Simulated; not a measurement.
Problem. HgTe (zinc blende, F-43m) is relaxed with DFT-PBE with PAW potentials. What lattice parameters of the conventional cell result?

Solution. a = 6.651 Å.

Problem. Is it a metal or does it have a gap at this level?

Solution. No gap at this level.

Measured, for comparison: a (Å) 6.460 [room temperature; as given in R. J. Cava, Huiwen Ji, M. K. Fuccillo et al., Journal of Materials Chemistry C (2013), arXiv:1302.1059] against 6.651. The calculation is for a static lattice.

The cell was relaxed with PBE under the symmetry of its start. Scalar-relativistic: spin–orbit coupling is off unless named, which matters more the heavier the elements.

Potentials: the earlier of the program's two PAW sets.
